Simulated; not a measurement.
**H3O (doublet): correlated methods under varied settings at distance H1–H2 along a hydrogen transfer = 0.816 Å**

Aim: run H3O (doublet) at one geometry under a spread of methods and options, and see what each costs and gives.

The runs use an electronic-structure code, Gaussian basis; the settings change from run to run.

24 further runs of the same task are left out: 1 that didn't finish, 23 set aside as unsound or not needed.

### Step 1. The geometry

The geometry derives from fragments relaxed apart (PBE0/def2-TZVP) and kept rigid, so it is no stationary point. A hydrogen atom is moved between rigid fragments.

4 atoms, charge 0, spin multiplicity 2.

Atoms are counted from 1 here; the program's logs count them from 0.

Bond lengths: H1–H2 0.816 Å, O3–H4 0.973 Å.

As a file:

```xyz
4
charge 0, multiplicity 2
H    -2.0494    0.0498    0.0000
H    -1.2334    0.0498    0.0000
O     0.1796    0.0498    0.0000
H     0.4315   -0.8901    0.0000
```

### Step 2. NEVPT4(SD)(3,3)/STO-3G

in.yaml reads:

```yaml
crystal:
  periodic: [false, false, false]
  atoms:
    - {symbol: H, position_ang: [-2.049374, 0.049803, 0.000000]}
    - {symbol: H, position_ang: [-1.233374, 0.049803, 0.000000]}
    - {symbol: O, position_ang: [0.179626, 0.049803, 0.000000]}
    - {symbol: H, position_ang: [0.431485, -0.890147, 0.000000]}
basis:
  gaussian: {orbitals: STO-3G}
magnetization: {spin_polarized: false, initial_magnetization: 1}
correlation: {method: fic_nevpt4_sd, electrons: outside_noble_gas, active_space: {window: {electrons: 3, orbitals: 3}}}
accuracy: high
```

The run is started by

```sh
$ dft run in.yaml --threads 1 --pin off --events-out ev --progress --plain --max-ram 2393MiB
```

What it wrote:

```text
Functional definition: HF
  name "HF"
  cite "Fock, Z. Phys. 61, 126 (1930) doi:10.1007/BF01340294"
  parent pbe
  exchange = exact_x
  correlation = 0
108 factors; integrals over basis functions are off by at most 3.0e-8 eV
mean field evaluation 1: about -2051.2580 eV, gradient 1.4e1 eV
mean field evaluation 2: about -2051.3027 eV, gradient 1.4e1 eV
mean field evaluation 4: about -2053.0256 eV, gradient 1.5e0 eV
mean field evaluation 8: about -2053.0590 eV, gradient 5.0e-4 eV
mean field evaluation 16: about -2052.9733 eV, gradient 1.8e-2 eV
mean field evaluation 32: about -2053.0341 eV, gradient 2.4e-1 eV
mean field -2053.05899829 eV, -75.4485265739 hartree, gradient 3.0e-8 eV, S^2 0.750000; 6 other end points of the search recorded, 0 dependent functions left out
reference -2053.05899829 eV, -75.4485265739 hartree; 6, 5 occupied and 2, 3 virtual orbitals, 108 factors
state -2053.72581456 eV, -75.4730316197 hartree
state -2053.72581456 eV, -75.4730316197 hartree; corrected -2054.50181905 eV, -75.5015492586 hartree
state -2053.68695837 eV, -75.4716036810 hartree
state -2053.68695837 eV, -75.4716036810 hartree; corrected -2054.47836828 eV, -75.5006874588 hartree
state -2053.72581456 eV, -75.4730316197 hartree; corrected -2054.50181905 eV, -75.5015492586 hartree
2 active orbitals were swapped for others, from the solution at -2053.68694826 eV, -75.4716033097 hartree to that at -2053.72580519 eV, -75.4730312752 hartree; typed "places" are swapped only where nearly empty or full, and so, without "given_window_search", are "orbital_numbers", "shells" and a window whose orbitals a file names under [Active]
Total energy: -2054.50181905 eV, -75.5015492586 hartree
```

Run time: 0.18 s. Hardware: 1 thread of Intel Xeon 6975P-C, shared host.

From the report: 9 determinants; active occupations 1.97, 1.00, 0.03.

### Step 3. CCSD(T)/6-31++G**

in.yaml reads:

```yaml
crystal:
  periodic: [false, false, false]
  atoms:
    - {symbol: H, position_ang: [-2.049374, 0.049803, 0.000000]}
    - {symbol: H, position_ang: [-1.233374, 0.049803, 0.000000]}
    - {symbol: O, position_ang: [0.179626, 0.049803, 0.000000]}
    - {symbol: H, position_ang: [0.431485, -0.890147, 0.000000]}
basis:
  gaussian: {orbitals: "6-31++G**"}
magnetization: {spin_polarized: true, initial_magnetization: 1}
hamiltonian: {xc: {name: r2SCAN}}
correlation: {method: ccsd_t, electrons: outside_noble_gas, diis_vectors: 2}
accuracy: high
```

Launched as before.

What it wrote:

```text
Functional definition: r2SCAN
  name "r2SCAN"
  cite "Furness, Kaplan, Ning, Perdew & Sun, J. Phys. Chem. Lett. 11, 8208 (2020) doi:10.1021/acs.jpclett.0c02405"
  cite "Furness, Kaplan, Ning, Perdew & Sun, J. Phys. Chem. Lett. 11, 9248 (2020) doi:10.1021/acs.jpclett.0c03077"
  parent r2scan
  parameter k0 = 0.174
  parameter k1 = 0.065
  parameter a1 = 4.9479
  exchange = r2scan_x(k0 = k0, k1 = k1, a1 = a1)
  correlation = r2scan_c
660 factors; integrals over basis functions are off by at most 3.4e-9 eV
mean field evaluation 1: about -2088.4436 eV, gradient 2.9e1 eV
mean field evaluation 2: about -2088.4421 eV, gradient 2.9e1 eV
mean field evaluation 4: about -2091.6490 eV, gradient 1.8e0 eV
mean field evaluation 8: about -2091.6816 eV, gradient 5.1e-2 eV
mean field evaluation 16: about -2091.6816 eV, gradient 5.1e-6 eV
mean field evaluation 32: about -2090.7156 eV, gradient 5.4e-1 eV
mean field -2091.68162492 eV, -76.8678819232 hartree, gradient 3.1e-8 eV, S^2 0.759079; 3 other end points of the search recorded, 0 dependent functions left out
1 core orbitals not correlated: weight in the atoms' cores, before any rotation towards them, 1.000 or more for the frozen orbitals, at most 0.000 for the correlated occupied ones
reference -2081.11339744 eV, -76.4795067265 hartree; 5, 4 occupied and 31, 32 virtual orbitals, 660 factors
second order -5.62425438 eV of doubles, -0.22999554 eV of singles
cycle   1  -5.86746142 eV  change   -9.5e-3 eV  update   5.7e-2
cycle   2  -6.03524603 eV  change   -1.7e-1 eV  update   2.0e-2
cycle   3  -6.09493511 eV  change   -6.0e-2 eV  update   9.1e-3
cycle   4  -6.09839698 eV  change   -3.5e-3 eV  update   2.9e-3
cycle   5  -6.09841078 eV  change   -1.4e-5 eV  update   1.3e-3
cycle   6  -6.09795480 eV  change    4.6e-4 eV  update   5.1e-4
cycle   7  -6.09754632 eV  change    4.1e-4 eV  update   2.1e-4
cycle   8  -6.09735000 eV  change    2.0e-4 eV  update   1.1e-4
cycle   9  -6.09726645 eV  change    8.4e-5 eV  update   5.3e-5
cycle  10  -6.09724225 eV  change    2.4e-5 eV  update   3.0e-5
cycle  11  -6.09722513 eV  change    1.7e-5 eV  update   1.7e-5
cycle  12  -6.09722417 eV  change    9.6e-7 eV  update   9.4e-6
cycle  13  -6.09722341 eV  change    7.6e-7 eV  update   5.4e-6
cycle  14  -6.09722436 eV  change   -9.5e-7 eV  update   2.8e-6
cycle  15  -6.09722462 eV  change   -2.6e-7 eV  update   1.3e-6
cycle  16  -6.09722527 eV  change   -6.5e-7 eV  update   7.1e-7
cycle  17  -6.09722546 eV  change   -1.9e-7 eV  update   3.6e-7
cycle  18  -6.09722562 eV  change   -1.6e-7 eV  update   2.2e-7
cycle  19  -6.09722567 eV  change   -5.4e-8 eV  update   1.4e-7
cycle  20  -6.09722577 eV  change   -1.0e-7 eV  update   9.0e-8
cycle  21  -6.09722574 eV  change    2.7e-8 eV  update   5.8e-8
cycle  22  -6.09722571 eV  change    3.4e-8 eV  update   4.3e-8
cycle  23  -6.09722574 eV  change   -3.7e-8 eV  update   2.8e-8
cycle  24  -6.09722575 eV  change   -4.9e-9 eV  update   1.9e-8
cycle  25  -6.09722550 eV  change    2.5e-7 eV  update   6.4e-8
cycle  26  -6.09722551 eV  change   -3.7e-9 eV  update   1.8e-8
cycle  27  -6.09722549 eV  change    1.9e-8 eV  update   7.5e-9
cycle  28  -6.09722548 eV  change    2.7e-9 eV  update   3.1e-9
cycle  29  -6.09722548 eV  change    2.5e-9 eV  update   1.4e-9
cycle  30  -6.09722548 eV  change   2.6e-10 eV  update  5.8e-10
perturbative correction -0.11874240 eV, -0.0043637025 hartree
Total energy: -2087.32936531 eV, -76.7079393327 hartree
```

Run time: 2.8 s. Hardware: 1 thread of Intel Xeon 6975P-C, shared host.

From the report: ⟨S²⟩ of the determinant 0.759 (pure doublet: 0.75); correlation -6.2160 eV; T1 0.018; largest double amplitude 0.05. The orbitals are Kohn-Sham ones, so correlation energy and T1 don't compare with those on Hartree-Fock orbitals.

### Step 4. BCCD(T) on ROHF/def2-SVPD

in.yaml reads:

```yaml
crystal:
  periodic: [false, false, false]
  atoms:
    - {symbol: H, position_ang: [-2.049374, 0.049803, 0.000000]}
    - {symbol: H, position_ang: [-1.233374, 0.049803, 0.000000]}
    - {symbol: O, position_ang: [0.179626, 0.049803, 0.000000]}
    - {symbol: H, position_ang: [0.431485, -0.890147, 0.000000]}
basis:
  gaussian: {orbitals: def2-SVPD}
magnetization: {spin_polarized: false, initial_magnetization: 1}
correlation: {method: bccd_t, electrons: outside_noble_gas, diis_vectors: 2}
accuracy: high
scf: {lower_state_search: light}
```

Same command.

What it wrote:

```text
Functional definition: HF
  name "HF"
  cite "Fock, Z. Phys. 61, 126 (1930) doi:10.1007/BF01340294"
  parent pbe
  exchange = exact_x
  correlation = 0
846 factors; integrals over basis functions are off by at most 3.1e-9 eV
mean field evaluation 1: about -2077.0412 eV, gradient 2.6e1 eV
mean field evaluation 2: about -2077.0418 eV, gradient 2.6e1 eV
mean field evaluation 4: about -2079.3691 eV, gradient 3.5e0 eV
mean field evaluation 8: about -2079.6744 eV, gradient 2.7e-1 eV
mean field evaluation 16: about -2079.6768 eV, gradient 2.6e-8 eV
mean field evaluation 32: about -2079.2702 eV, gradient 3.0e-8 eV
mean field evaluation 64: about -2079.2685 eV, gradient 5.6e-1 eV
mean field evaluation 96: about -2079.6761 eV, gradient 1.7e-1 eV
mean field -2079.67677799 eV, -76.4267119358 hartree, gradient 2.6e-8 eV, S^2 0.750000; 6 other end points of the search recorded, 0 dependent functions left out
mean field evaluation 128: about -2079.4633 eV, gradient 5.6e0 eV
determinant -2079.67677799 eV, -76.4267119358 hartree, with singles and doubles -2086.00893646 eV, -76.6594144673 hartree
determinant -2079.27019925 eV, -76.4117704426 hartree, with singles and doubles -2085.23191424 eV, -76.6308594273 hartree
1 core orbitals not correlated: weight in the atoms' cores, before any rotation towards them, 1.000 or more for the frozen orbitals, at most 0.000 for the correlated occupied ones
reference -2079.67677799 eV, -76.4267119358 hartree; 5, 4 occupied and 41, 42 virtual orbitals, 846 factors
second order -5.52643788 eV of doubles, -0.11493784 eV of singles
cycle   1  -6.30706295 eV  change   -2.2e-1 eV  update   2.7e-2
cycle   2  -6.32197504 eV  change   -1.5e-2 eV  update   9.5e-3
cycle   3  -6.31982306 eV  change    2.2e-3 eV  update   6.1e-3
cycle   4  -6.31872712 eV  change    1.1e-3 eV  update   3.3e-3
cycle   5  -6.31849437 eV  change    2.3e-4 eV  update   1.9e-3
cycle   6  -6.31809945 eV  change    3.9e-4 eV  update   1.1e-3
cycle   7  -6.31808760 eV  change    1.2e-5 eV  update   4.9e-4
cycle   8  -6.31817939 eV  change   -9.2e-5 eV  update   3.2e-4
cycle   9  -6.31821017 eV  change   -3.1e-5 eV  update   1.8e-4
cycle  10  -6.31827899 eV  change   -6.9e-5 eV  update   1.2e-4
cycle  11  -6.31828037 eV  change   -1.4e-6 eV  update   7.0e-5
cycle  12  -6.31829260 eV  change   -1.2e-5 eV  update   3.2e-5
cycle  13  -6.31828747 eV  change    5.1e-6 eV  update   2.3e-5
cycle  14  -6.31828400 eV  change    3.5e-6 eV  update   1.6e-5
cycle  15  -6.31827836 eV  change    5.6e-6 eV  update   1.1e-5
cycle  16  -6.31827965 eV  change   -1.3e-6 eV  update   7.1e-6
cycle  17  -6.31827799 eV  change    1.7e-6 eV  update   4.3e-6
cycle  18  -6.31827906 eV  change   -1.1e-6 eV  update   2.4e-6
cycle  19  -6.31828016 eV  change   -1.1e-6 eV  update   1.5e-6
cycle  20  -6.31828096 eV  change   -8.0e-7 eV  update   7.8e-7
cycle  21  -6.31828086 eV  change    9.8e-8 eV  update   4.0e-7
cycle  22  -6.31828094 eV  change   -8.2e-8 eV  update   3.0e-7
cycle  23  -6.31828101 eV  change   -6.4e-8 eV  update   2.2e-7
cycle  24  -6.31828083 eV  change    1.7e-7 eV  update   1.5e-7
cycle  25  -6.31828081 eV  change    2.6e-8 eV  update   1.1e-7
cycle  26  -6.31828083 eV  change   -2.0e-8 eV  update   7.4e-8
cycle  27  -6.31828082 eV  change    2.8e-9 eV  update   6.0e-8
cycle  28  -6.31828076 eV  change    6.4e-8 eV  update   3.6e-8
cycle  29  -6.31828082 eV  change   -6.1e-8 eV  update   7.3e-8
cycle  30  -6.31828082 eV  change    3.0e-9 eV  update   2.4e-8
cycle  31  -6.31828081 eV  change    3.3e-9 eV  update   1.4e-8
cycle  32  -6.31828081 eV  change  -3.0e-10 eV  update   9.4e-9
cycle  33  -6.31828081 eV  change   5.1e-10 eV  update   5.8e-9
cycle  34  -6.31828081 eV  change   8.2e-10 eV  update   2.7e-9
cycle  35  -6.31828081 eV  change   2.2e-10 eV  update   1.5e-9
cycle  36  -6.31828081 eV  change   3.8e-10 eV  update  7.1e-10
perturbative correction -0.15267815 eV, -0.0056108187 hartree
Total energy: -2086.14773696 eV, -76.6645152916 hartree
```

Run time: 3.5 s. Hardware: 1 thread of Intel Xeon 6975P-C, shared host; peak memory 0.25 GiB.

From the report: correlation -6.4710 eV; largest double amplitude 0.04.

### Step 5. CASSCF(3,4)/STO-3G

in.yaml, as its differences from that of step 4:

```diff
@@ -8,6 +8,4 @@
 basis:
-  gaussian: {orbitals: def2-SVPD}
+  gaussian: {orbitals: STO-3G}
 magnetization: {spin_polarized: false, initial_magnetization: 1}
-correlation: {method: bccd_t, electrons: outside_noble_gas, diis_vectors: 2}
-accuracy: high
-scf: {lower_state_search: light}
+correlation: {active_space: {window: {electrons: 3, orbitals: 4}, states: [{multiplicity: 2, weights: [1, 0.5]}, {multiplicity: 4, weights: [1]}]}}
```

Same command.

What it wrote:

```text
Functional definition: HF
  name "HF"
  cite "Fock, Z. Phys. 61, 126 (1930) doi:10.1007/BF01340294"
  parent pbe
  exchange = exact_x
  correlation = 0
107 factors; integrals over basis functions are off by at most 4.0e-8 eV
mean field evaluation 1: about -2051.2580 eV, gradient 1.4e1 eV
mean field evaluation 2: about -2051.3027 eV, gradient 1.4e1 eV
mean field evaluation 4: about -2053.0256 eV, gradient 1.5e0 eV
mean field evaluation 8: about -2053.0590 eV, gradient 5.0e-4 eV
mean field evaluation 16: about -2052.9733 eV, gradient 6.9e-5 eV
mean field evaluation 32: about -2053.0582 eV, gradient 3.6e-1 eV
mean field -2053.05899829 eV, -75.4485265739 hartree, gradient 7.0e-7 eV, S^2 0.750000; 6 other end points of the search recorded, 0 dependent functions left out
reference -2053.05899829 eV, -75.4485265739 hartree; 6, 5 occupied and 2, 3 virtual orbitals, 107 factors
state -2052.98051635 eV, -75.4456424157 hartree
state -2052.96338560 eV, -75.4450128721 hartree
state -2042.42292377 eV, -75.0576580446 hartree
Total energy: -2048.75405317 eV, -75.2903227585 hartree
```

It took 0.09 s on 1 thread of Intel Xeon 6975P-C, shared host.

From the report: 24 determinants; active occupations (of the averaged states) 1.40, 1.20, 0.40, 0.00.

[end of part 1 of 2]
